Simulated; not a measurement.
**NH3Cl (doublet): B3LYP, r2SCAN0, wB97M-V over a scan of the distance N1–H4 along a hydrogen transfer, cc-pVDZ**

Aim: run NH3Cl (doublet) with these functionals over a scan of the distance N1–H4 along a hydrogen transfer, and hold them against the top wave-function level at the same points.

Program: an electronic-structure code, Gaussian basis. Level of theory: cc-pVDZ, all electrons in the functionals. These are calculated values, not measurements.

Plan: B3LYP, r2SCAN0, wB97M-V, at 0.942 Å; 1.012 Å; 1.105 Å; 1.197 Å; 1.290 Å; 1.382 Å; 1.474 Å; 1.567 Å; 1.659 Å.

12 further runs of the same task are left out: 1 for a known fault of the program, 1 for a mislabelled method, 6 that didn't finish, 4 set aside as unsound or not needed.

**1. The system**

The geometry derives from fragments relaxed apart (PBE0/def2-TZVP) and kept rigid, so it is no stationary point. A hydrogen atom is moved between rigid fragments.

5 atoms, charge 0, spin multiplicity 2.

Atoms are counted from 1 here; the program's logs count them from 0.

Bond lengths: N1–H2 1.012 Å, N1–H3 1.012 Å, N1–H4 1.012 Å. Angles: H2–N1–H3 107.1°, H2–N1–H4 107.1°, H3–N1–H4 107.1°.

No dispersion term is added; wB97M-V holds VV10 nonlocal correlation. B3LYP takes the VWN-RPA correlation.

The geometry shown and the zero of energy belong to the point 1.012 Å. The yardstick, UCCSDT(Q), and other wave-function levels (R restricted, U unrestricted, valence and pair active spaces) come from earlier runs.

**2. B3LYP, 0.942 Å**

The input, in.yaml:

```yaml
crystal:
  periodic: [false, false, false]
  atoms:
    - {symbol: N, position_ang: [-2.039274, -0.010862, -0.016905]}
    - {symbol: H, position_ang: [-2.336554, 0.956972, -0.016905]}
    - {symbol: H, position_ang: [-2.336553, -0.413161, 0.863355]}
    - {symbol: H, position_ang: [-1.097274, -0.010861, -0.016905]}
    - {symbol: Cl, position_ang: [0.969726, -0.010861, -0.016905]}
basis:
  gaussian: {orbitals: cc-pVDZ}
magnetization: {spin_polarized: true, initial_magnetization: 1}
hamiltonian: {xc: {name: B3LYP}}
```

On the command line:

```sh
$ dft run in.yaml --threads 1 --pin off --events-out ev --progress --plain --max-ram 2393MiB
```

The log of the run, cut to the lines that bear on the results:

```text
Functional definition: B3LYP
  name "B3LYP"
  cite "Stephens, Devlin, Chabalowski & Frisch, J. Phys. Chem. 98, 11623 (1994) doi:10.1021/j100096a001"
  cite "Becke, Phys. Rev. A 38, 3098 (1988) doi:10.1103/PhysRevA.38.3098"
  cite "Lee, Yang & Parr, Phys. Rev. B 37, 785 (1988) doi:10.1103/PhysRevB.37.785"
  cite "Vosko, Wilk & Nusair, Can. J. Phys. 58, 1200 (1980) doi:10.1139/p80-159"
[...]
458 factors; integrals over basis functions are off by at most 1.1e-3 eV
[...]
mean field -14060.44983133 eV, -516.7120007861 hartree, gradient 4.0e-6 eV, S^2 0.753328; 3 other end points of the search recorded, 0 dependent functions left out
reference -14060.45001503 eV, -516.7120075370 hartree; 14, 13 occupied and 33, 34 virtual orbitals, 458 factors
Total energy: -14060.45001503 eV, -516.7120075370 hartree
```

Wall time 1.8 s (1 thread of Intel Xeon 6975P-C, shared host).

From the report: ⟨S²⟩ of the determinant 0.753 (pure doublet: 0.75).

**3. B3LYP, 1.012 Å**

The input, in.yaml:

```yaml
crystal:
  periodic: [false, false, false]
  atoms:
    - {symbol: N, position_ang: [-2.040627, -0.010862, -0.016905]}
    - {symbol: H, position_ang: [-2.337907, 0.956972, -0.016905]}
    - {symbol: H, position_ang: [-2.337906, -0.413161, 0.863355]}
    - {symbol: H, position_ang: [-1.028167, -0.010861, -0.016905]}
    - {symbol: Cl, position_ang: [0.968373, -0.010861, -0.016905]}
basis:
  gaussian: {orbitals: cc-pVDZ}
magnetization: {spin_polarized: true, initial_magnetization: 1}
hamiltonian: {xc: {name: B3LYP}}
```

Same command.

The log of the run, cut to the lines that bear on the results:

```text
Functional definition: B3LYP
  name "B3LYP"
  cite "Stephens, Devlin, Chabalowski & Frisch, J. Phys. Chem. 98, 11623 (1994) doi:10.1021/j100096a001"
  cite "Becke, Phys. Rev. A 38, 3098 (1988) doi:10.1103/PhysRevA.38.3098"
  cite "Lee, Yang & Parr, Phys. Rev. B 37, 785 (1988) doi:10.1103/PhysRevB.37.785"
  cite "Vosko, Wilk & Nusair, Can. J. Phys. 58, 1200 (1980) doi:10.1139/p80-159"
[...]
458 factors; integrals over basis functions are off by at most 1.4e-3 eV
[...]
mean field -14060.65962229 eV, -516.7197104619 hartree, gradient 8.6e-6 eV, S^2 0.754206; 3 other end points of the search recorded, 0 dependent functions left out
reference -14060.65980450 eV, -516.7197171578 hartree; 14, 13 occupied and 33, 34 virtual orbitals, 458 factors
Total energy: -14060.65980450 eV, -516.7197171578 hartree
```

Wall time 2.1 s (1 thread of Intel Xeon 6975P-C, shared host).

From the report: ⟨S²⟩ of the determinant 0.754 (pure doublet: 0.75).

**4. B3LYP, 1.105 Å**

The input, in.yaml:

```yaml
crystal:
  periodic: [false, false, false]
  atoms:
    - {symbol: N, position_ang: [-2.042404, -0.010862, -0.016905]}
    - {symbol: H, position_ang: [-2.339684, 0.956972, -0.016905]}
    - {symbol: H, position_ang: [-2.339683, -0.413161, 0.863355]}
    - {symbol: H, position_ang: [-0.937404, -0.010861, -0.016905]}
    - {symbol: Cl, position_ang: [0.966596, -0.010861, -0.016905]}
basis:
  gaussian: {orbitals: cc-pVDZ}
magnetization: {spin_polarized: true, initial_magnetization: 1}
hamiltonian: {xc: {name: B3LYP}}
```

The command is unchanged.

The log of the run, cut to the lines that bear on the results:

```text
Functional definition: B3LYP
  name "B3LYP"
  cite "Stephens, Devlin, Chabalowski & Frisch, J. Phys. Chem. 98, 11623 (1994) doi:10.1021/j100096a001"
  cite "Becke, Phys. Rev. A 38, 3098 (1988) doi:10.1103/PhysRevA.38.3098"
  cite "Lee, Yang & Parr, Phys. Rev. B 37, 785 (1988) doi:10.1103/PhysRevB.37.785"
  cite "Vosko, Wilk & Nusair, Can. J. Phys. 58, 1200 (1980) doi:10.1139/p80-159"
[...]
459 factors; integrals over basis functions are off by at most 1.6e-3 eV
[...]
mean field -14060.64181948 eV, -516.7190562206 hartree, gradient 4.9e-6 eV, S^2 0.755983; 3 other end points of the search recorded, 0 dependent functions left out
reference -14060.64199983 eV, -516.7190628484 hartree; 14, 13 occupied and 33, 34 virtual orbitals, 459 factors
Total energy: -14060.64199983 eV, -516.7190628484 hartree
```

Wall time 1.4 s (1 thread of Intel Xeon 6975P-C, shared host).

From the report: ⟨S²⟩ of the determinant 0.756 (pure doublet: 0.75).

From 1.012 Å: +0.4 kcal/mol.

**5. B3LYP, 1.197 Å**

The input, in.yaml:

```yaml
crystal:
  periodic: [false, false, false]
  atoms:
    - {symbol: N, position_ang: [-2.044171, -0.010862, -0.016905]}
    - {symbol: H, position_ang: [-2.341451, 0.956972, -0.016905]}
    - {symbol: H, position_ang: [-2.341450, -0.413161, 0.863355]}
    - {symbol: H, position_ang: [-0.847171, -0.010861, -0.016905]}
    - {symbol: Cl, position_ang: [0.964829, -0.010861, -0.016905]}
basis:
  gaussian: {orbitals: cc-pVDZ}
magnetization: {spin_polarized: true, initial_magnetization: 1}
hamiltonian: {xc: {name: B3LYP}}
```

Launched as before.

The log of the run, cut to the lines that bear on the results:

```text
Functional definition: B3LYP
  name "B3LYP"
  cite "Stephens, Devlin, Chabalowski & Frisch, J. Phys. Chem. 98, 11623 (1994) doi:10.1021/j100096a001"
  cite "Becke, Phys. Rev. A 38, 3098 (1988) doi:10.1103/PhysRevA.38.3098"
  cite "Lee, Yang & Parr, Phys. Rev. B 37, 785 (1988) doi:10.1103/PhysRevB.37.785"
  cite "Vosko, Wilk & Nusair, Can. J. Phys. 58, 1200 (1980) doi:10.1139/p80-159"
[...]
462 factors; integrals over basis functions are off by at most 1.1e-3 eV
[...]
mean field -14060.48338810 eV, -516.7132339749 hartree, gradient 1.4e-5 eV, S^2 0.758211; 3 other end points of the search recorded, 0 dependent functions left out
reference -14060.48356681 eV, -516.7132405422 hartree; 14, 13 occupied and 33, 34 virtual orbitals, 462 factors
Total energy: -14060.48356681 eV, -516.7132405422 hartree
```

Wall time 1.2 s (1 thread of Intel Xeon 6975P-C, shared host).

From the report: ⟨S²⟩ of the determinant 0.758 (pure doublet: 0.75).

From 1.012 Å: +4.1 kcal/mol.

**6. B3LYP, 1.290 Å**

The input, in.yaml:

```yaml
crystal:
  periodic: [false, false, false]
  atoms:
    - {symbol: N, position_ang: [-2.045957, -0.010862, -0.016905]}
    - {symbol: H, position_ang: [-2.343237, 0.956972, -0.016905]}
    - {symbol: H, position_ang: [-2.343236, -0.413161, 0.863355]}
    - {symbol: H, position_ang: [-0.755957, -0.010861, -0.016905]}
    - {symbol: Cl, position_ang: [0.963043, -0.010861, -0.016905]}
basis:
  gaussian: {orbitals: cc-pVDZ}
magnetization: {spin_polarized: true, initial_magnetization: 1}
hamiltonian: {xc: {name: B3LYP}}
```

The command is unchanged.

The log of the run, cut to the lines that bear on the results:

```text
Functional definition: B3LYP
  name "B3LYP"
  cite "Stephens, Devlin, Chabalowski & Frisch, J. Phys. Chem. 98, 11623 (1994) doi:10.1021/j100096a001"
  cite "Becke, Phys. Rev. A 38, 3098 (1988) doi:10.1103/PhysRevA.38.3098"
  cite "Lee, Yang & Parr, Phys. Rev. B 37, 785 (1988) doi:10.1103/PhysRevB.37.785"
  cite "Vosko, Wilk & Nusair, Can. J. Phys. 58, 1200 (1980) doi:10.1139/p80-159"
[...]
462 factors; integrals over basis functions are off by at most 1.2e-3 eV
[...]
mean field -14060.32399623 eV, -516.7073764316 hartree, gradient 3.5e-5 eV, S^2 0.759493; 3 other end points of the search recorded, 0 dependent functions left out
reference -14060.32417382 eV, -516.7073829579 hartree; 14, 13 occupied and 33, 34 virtual orbitals, 462 factors
Total energy: -14060.32417382 eV, -516.7073829579 hartree
```

Run time: 1.4 s. Hardware: 1 thread of Intel Xeon 6975P-C, shared host.

From the report: ⟨S²⟩ of the determinant 0.759 (pure doublet: 0.75).

From 1.012 Å: +7.7 kcal/mol.

**7. B3LYP, 1.382 Å**

The input, in.yaml:

```yaml
crystal:
  periodic: [false, false, false]
  atoms:
    - {symbol: N, position_ang: [-2.047724, -0.010862, -0.016905]}
    - {symbol: H, position_ang: [-2.345004, 0.956972, -0.016905]}
    - {symbol: H, position_ang: [-2.345003, -0.413161, 0.863355]}
    - {symbol: H, position_ang: [-0.665724, -0.010861, -0.016905]}
    - {symbol: Cl, position_ang: [0.961276, -0.010861, -0.016905]}
basis:
  gaussian: {orbitals: cc-pVDZ}
magnetization: {spin_polarized: true, initial_magnetization: 1}
hamiltonian: {xc: {name: B3LYP}}
```

The command is unchanged.

The log of the run, cut to the lines that bear on the results:

```text
Functional definition: B3LYP
  name "B3LYP"
  cite "Stephens, Devlin, Chabalowski & Frisch, J. Phys. Chem. 98, 11623 (1994) doi:10.1021/j100096a001"
  cite "Becke, Phys. Rev. A 38, 3098 (1988) doi:10.1103/PhysRevA.38.3098"
  cite "Lee, Yang & Parr, Phys. Rev. B 37, 785 (1988) doi:10.1103/PhysRevB.37.785"
  cite "Vosko, Wilk & Nusair, Can. J. Phys. 58, 1200 (1980) doi:10.1139/p80-159"
[...]
464 factors; integrals over basis functions are off by at most 1.1e-3 eV
[...]
mean field -14060.24937100 eV, -516.7046340049 hartree, gradient 3.2e-5 eV, S^2 0.758292; 1 other end points of the search recorded, 0 dependent functions left out
reference -14060.24954847 eV, -516.7046405268 hartree; 14, 13 occupied and 33, 34 virtual orbitals, 464 factors
Total energy: -14060.24954847 eV, -516.7046405268 hartree
```

Wall time 0.99 s (1 thread of Intel Xeon 6975P-C, shared host).

From the report: ⟨S²⟩ of the determinant 0.758 (pure doublet: 0.75).

From 1.012 Å: +9.5 kcal/mol.

**8. B3LYP, 1.474 Å**

The input, in.yaml:

```yaml
crystal:
  periodic: [false, false, false]
  atoms:
    - {symbol: N, position_ang: [-2.049491, -0.010862, -0.016905]}
    - {symbol: H, position_ang: [-2.346771, 0.956972, -0.016905]}
    - {symbol: H, position_ang: [-2.346770, -0.413161, 0.863355]}
    - {symbol: H, position_ang: [-0.575491, -0.010861, -0.016905]}
    - {symbol: Cl, position_ang: [0.959509, -0.010861, -0.016905]}
basis:
  gaussian: {orbitals: cc-pVDZ}
magnetization: {spin_polarized: true, initial_magnetization: 1}
hamiltonian: {xc: {name: B3LYP}}
```

Launched as before.

The log of the run, cut to the lines that bear on the results:

```text
Functional definition: B3LYP
  name "B3LYP"
  cite "Stephens, Devlin, Chabalowski & Frisch, J. Phys. Chem. 98, 11623 (1994) doi:10.1021/j100096a001"
  cite "Becke, Phys. Rev. A 38, 3098 (1988) doi:10.1103/PhysRevA.38.3098"
  cite "Lee, Yang & Parr, Phys. Rev. B 37, 785 (1988) doi:10.1103/PhysRevB.37.785"
  cite "Vosko, Wilk & Nusair, Can. J. Phys. 58, 1200 (1980) doi:10.1139/p80-159"
[...]
463 factors; integrals over basis functions are off by at most 1.4e-3 eV
[...]
mean field -14060.27163552 eV, -516.7054522109 hartree, gradient 2.4e-5 eV, S^2 0.755806; 2 other end points of the search recorded, 0 dependent functions left out
reference -14060.27181396 eV, -516.7054587685 hartree; 14, 13 occupied and 33, 34 virtual orbitals, 463 factors
Total energy: -14060.27181396 eV, -516.7054587685 hartree
```

Run time: 0.9 s. Hardware: 1 thread of Intel Xeon 6975P-C, shared host.

From the report: ⟨S²⟩ of the determinant 0.756 (pure doublet: 0.75).

From 1.012 Å: +8.9 kcal/mol.

**9. B3LYP, 1.567 Å**

The input, in.yaml:

```yaml
crystal:
  periodic: [false, false, false]
  atoms:
    - {symbol: N, position_ang: [-2.051277, -0.010862, -0.016905]}
    - {symbol: H, position_ang: [-2.348557, 0.956972, -0.016905]}
    - {symbol: H, position_ang: [-2.348556, -0.413161, 0.863355]}
    - {symbol: H, position_ang: [-0.484277, -0.010861, -0.016905]}
    - {symbol: Cl, position_ang: [0.957723, -0.010861, -0.016905]}
basis:
  gaussian: {orbitals: cc-pVDZ}
magnetization: {spin_polarized: true, initial_magnetization: 1}
hamiltonian: {xc: {name: B3LYP}}
```

Launched as before.

The log of the run, cut to the lines that bear on the results:

```text
Functional definition: B3LYP
  name "B3LYP"
  cite "Stephens, Devlin, Chabalowski & Frisch, J. Phys. Chem. 98, 11623 (1994) doi:10.1021/j100096a001"
  cite "Becke, Phys. Rev. A 38, 3098 (1988) doi:10.1103/PhysRevA.38.3098"
  cite "Lee, Yang & Parr, Phys. Rev. B 37, 785 (1988) doi:10.1103/PhysRevB.37.785"
  cite "Vosko, Wilk & Nusair, Can. J. Phys. 58, 1200 (1980) doi:10.1139/p80-159"
[...]
464 factors; integrals over basis functions are off by at most 1.2e-3 eV
[...]
mean field -14060.34645068 eV, -516.7082016173 hartree, gradient 6.2e-5 eV, S^2 0.753988; 0 other end points of the search recorded, 0 dependent functions left out
reference -14060.34663084 eV, -516.7082082380 hartree; 14, 13 occupied and 33, 34 virtual orbitals, 464 factors
Total energy: -14060.34663084 eV, -516.7082082380 hartree
```

Wall time 0.78 s (1 thread of Intel Xeon 6975P-C, shared host).

From the report: ⟨S²⟩ of the determinant 0.754 (pure doublet: 0.75).

From 1.012 Å: +7.2 kcal/mol.

**10. B3LYP, 1.659 Å**

The input, in.yaml:

```yaml
crystal:
  periodic: [false, false, false]
  atoms:
    - {symbol: N, position_ang: [-2.053044, -0.010862, -0.016905]}
    - {symbol: H, position_ang: [-2.350324, 0.956972, -0.016905]}
    - {symbol: H, position_ang: [-2.350323, -0.413161, 0.863355]}
    - {symbol: H, position_ang: [-0.394044, -0.010861, -0.016905]}
    - {symbol: Cl, position_ang: [0.955956, -0.010861, -0.016905]}
basis:
  gaussian: {orbitals: cc-pVDZ}
magnetization: {spin_polarized: true, initial_magnetization: 1}
hamiltonian: {xc: {name: B3LYP}}
```

Same command.

The log of the run, cut to the lines that bear on the results:

```text
Functional definition: B3LYP
  name "B3LYP"
  cite "Stephens, Devlin, Chabalowski & Frisch, J. Phys. Chem. 98, 11623 (1994) doi:10.1021/j100096a001"
  cite "Becke, Phys. Rev. A 38, 3098 (1988) doi:10.1103/PhysRevA.38.3098"
  cite "Lee, Yang & Parr, Phys. Rev. B 37, 785 (1988) doi:10.1103/PhysRevB.37.785"
  cite "Vosko, Wilk & Nusair, Can. J. Phys. 58, 1200 (1980) doi:10.1139/p80-159"
[...]
464 factors; integrals over basis functions are off by at most 1.6e-3 eV
[...]
mean field -14060.39129605 eV, -516.7098496544 hartree, gradient 1.2e-5 eV, S^2 0.753146; 0 other end points of the search recorded, 0 dependent functions left out
reference -14060.39147810 eV, -516.7098563447 hartree; 14, 13 occupied and 33, 34 virtual orbitals, 464 factors
Total energy: -14060.39147810 eV, -516.7098563447 hartree
```

Run time: 0.75 s. Hardware: 1 thread of Intel Xeon 6975P-C, shared host.

From the report: ⟨S²⟩ of the determinant 0.753 (pure doublet: 0.75).

From 1.012 Å: +6.2 kcal/mol.

**11. r2SCAN0, 0.942 Å**

The input, in.yaml:

```yaml
crystal:
  periodic: [false, false, false]
  atoms:
    - {symbol: N, position_ang: [-2.039274, -0.010862, -0.016905]}
    - {symbol: H, position_ang: [-2.336554, 0.956972, -0.016905]}
    - {symbol: H, position_ang: [-2.336553, -0.413161, 0.863355]}
    - {symbol: H, position_ang: [-1.097274, -0.010861, -0.016905]}
    - {symbol: Cl, position_ang: [0.969726, -0.010861, -0.016905]}
basis:
  gaussian: {orbitals: cc-pVDZ}
magnetization: {spin_polarized: true, initial_magnetization: 1}
hamiltonian: {xc: {name: r2SCAN0}}
```

The command is unchanged.

The log of the run, cut to the lines that bear on the results:

```text
Functional definition: r2SCAN0
  name "r2SCAN0"
  cite "Bursch, Neugebauer, Ehlert & Grimme, J. Chem. Phys. 156, 134105 (2022) doi:10.1063/5.0086040"
  cite "Furness, Kaplan, Ning, Perdew & Sun, J. Phys. Chem. Lett. 11, 8208 (2020) doi:10.1021/acs.jpclett.0c02405"
  cite "Furness, Kaplan, Ning, Perdew & Sun, J. Phys. Chem. Lett. 11, 9248 (2020) doi:10.1021/acs.jpclett.0c03077"
  parent r2scan
[...]
458 factors; integrals over basis functions are off by at most 1.1e-3 eV
[...]
mean field -14057.89524072 eV, -516.6181213128 hartree, gradient 7.2e-6 eV, S^2 0.755745; 3 other end points of the search recorded, 0 dependent functions left out
reference -14057.89524603 eV, -516.6181215081 hartree; 14, 13 occupied and 33, 34 virtual orbitals, 458 factors
Total energy: -14057.89524603 eV, -516.6181215081 hartree
```

Run time: 3.4 s. Hardware: 1 thread of Intel Xeon 6975P-C, shared host.

From the report: ⟨S²⟩ of the determinant 0.756 (pure doublet: 0.75).

**12. r2SCAN0, 1.012 Å**

The input, in.yaml:

```yaml
crystal:
  periodic: [false, false, false]
  atoms:
    - {symbol: N, position_ang: [-2.040627, -0.010862, -0.016905]}
    - {symbol: H, position_ang: [-2.337907, 0.956972, -0.016905]}
    - {symbol: H, position_ang: [-2.337906, -0.413161, 0.863355]}
    - {symbol: H, position_ang: [-1.028167, -0.010861, -0.016905]}
    - {symbol: Cl, position_ang: [0.968373, -0.010861, -0.016905]}
basis:
  gaussian: {orbitals: cc-pVDZ}
magnetization: {spin_polarized: true, initial_magnetization: 1}
hamiltonian: {xc: {name: r2SCAN0}}
```

Launched as before.

The log of the run, cut to the lines that bear on the results:

```text
Functional definition: r2SCAN0
  name "r2SCAN0"
  cite "Bursch, Neugebauer, Ehlert & Grimme, J. Chem. Phys. 156, 134105 (2022) doi:10.1063/5.0086040"
  cite "Furness, Kaplan, Ning, Perdew & Sun, J. Phys. Chem. Lett. 11, 8208 (2020) doi:10.1021/acs.jpclett.0c02405"
  cite "Furness, Kaplan, Ning, Perdew & Sun, J. Phys. Chem. Lett. 11, 9248 (2020) doi:10.1021/acs.jpclett.0c03077"
  parent r2scan
[...]
458 factors; integrals over basis functions are off by at most 1.4e-3 eV
[...]
mean field -14058.08328911 eV, -516.6250319638 hartree, gradient 4.3e-6 eV, S^2 0.757619; 3 other end points of the search recorded, 0 dependent functions left out
reference -14058.08329443 eV, -516.6250321591 hartree; 14, 13 occupied and 33, 34 virtual orbitals, 458 factors
Total energy: -14058.08329443 eV, -516.6250321591 hartree
```

Wall time 3.3 s (1 thread of Intel Xeon 6975P-C, shared host).

From the report: ⟨S²⟩ of the determinant 0.758 (pure doublet: 0.75).

**13. r2SCAN0, 1.105 Å**

The input, in.yaml:

```yaml
crystal:
  periodic: [false, false, false]
  atoms:
    - {symbol: N, position_ang: [-2.042404, -0.010862, -0.016905]}
    - {symbol: H, position_ang: [-2.339684, 0.956972, -0.016905]}
    - {symbol: H, position_ang: [-2.339683, -0.413161, 0.863355]}
    - {symbol: H, position_ang: [-0.937404, -0.010861, -0.016905]}
    - {symbol: Cl, position_ang: [0.966596, -0.010861, -0.016905]}
basis:
  gaussian: {orbitals: cc-pVDZ}
magnetization: {spin_polarized: true, initial_magnetization: 1}
hamiltonian: {xc: {name: r2SCAN0}}
```

The command is unchanged.

The log of the run, cut to the lines that bear on the results:

```text
Functional definition: r2SCAN0
  name "r2SCAN0"
  cite "Bursch, Neugebauer, Ehlert & Grimme, J. Chem. Phys. 156, 134105 (2022) doi:10.1063/5.0086040"
  cite "Furness, Kaplan, Ning, Perdew & Sun, J. Phys. Chem. Lett. 11, 8208 (2020) doi:10.1021/acs.jpclett.0c02405"
  cite "Furness, Kaplan, Ning, Perdew & Sun, J. Phys. Chem. Lett. 11, 9248 (2020) doi:10.1021/acs.jpclett.0c03077"
  parent r2scan
[...]
459 factors; integrals over basis functions are off by at most 1.6e-3 eV
[...]
mean field -14058.04718173 eV, -516.6237050420 hartree, gradient 1.4e-5 eV, S^2 0.761779; 3 other end points of the search recorded, 0 dependent functions left out
reference -14058.04718706 eV, -516.6237052376 hartree; 14, 13 occupied and 33, 34 virtual orbitals, 459 factors
Total energy: -14058.04718706 eV, -516.6237052376 hartree
```

It took 2.3 s on 1 thread of Intel Xeon 6975P-C, shared host.

From the report: ⟨S²⟩ of the determinant 0.762 (pure doublet: 0.75).

From 1.012 Å: +0.8 kcal/mol.

**14. r2SCAN0, 1.197 Å**

The input, in.yaml:

```yaml
crystal:
  periodic: [false, false, false]
  atoms:
    - {symbol: N, position_ang: [-2.044171, -0.010862, -0.016905]}
    - {symbol: H, position_ang: [-2.341451, 0.956972, -0.016905]}
    - {symbol: H, position_ang: [-2.341450, -0.413161, 0.863355]}
    - {symbol: H, position_ang: [-0.847171, -0.010861, -0.016905]}
    - {symbol: Cl, position_ang: [0.964829, -0.010861, -0.016905]}
basis:
  gaussian: {orbitals: cc-pVDZ}
magnetization: {spin_polarized: true, initial_magnetization: 1}
hamiltonian: {xc: {name: r2SCAN0}}
```

The command is unchanged.

The log of the run, cut to the lines that bear on the results:

```text
Functional definition: r2SCAN0
  name "r2SCAN0"
  cite "Bursch, Neugebauer, Ehlert & Grimme, J. Chem. Phys. 156, 134105 (2022) doi:10.1063/5.0086040"
  cite "Furness, Kaplan, Ning, Perdew & Sun, J. Phys. Chem. Lett. 11, 8208 (2020) doi:10.1021/acs.jpclett.0c02405"
  cite "Furness, Kaplan, Ning, Perdew & Sun, J. Phys. Chem. Lett. 11, 9248 (2020) doi:10.1021/acs.jpclett.0c03077"
  parent r2scan
[...]
462 factors; integrals over basis functions are off by at most 1.1e-3 eV
[...]
mean field -14057.89597170 eV, -516.6181481757 hartree, gradient 1.2e-5 eV, S^2 0.766504; 1 other end points of the search recorded, 0 dependent functions left out
reference -14057.89597702 eV, -516.6181483715 hartree; 14, 13 occupied and 33, 34 virtual orbitals, 462 factors
Total energy: -14057.89597702 eV, -516.6181483715 hartree
```

Run time: 2.1 s. Hardware: 1 thread of Intel Xeon 6975P-C, shared host.

From the report: ⟨S²⟩ of the determinant 0.767 (pure doublet: 0.75).

From 1.012 Å: +4.3 kcal/mol.

(Continued in part 2 of 3.)
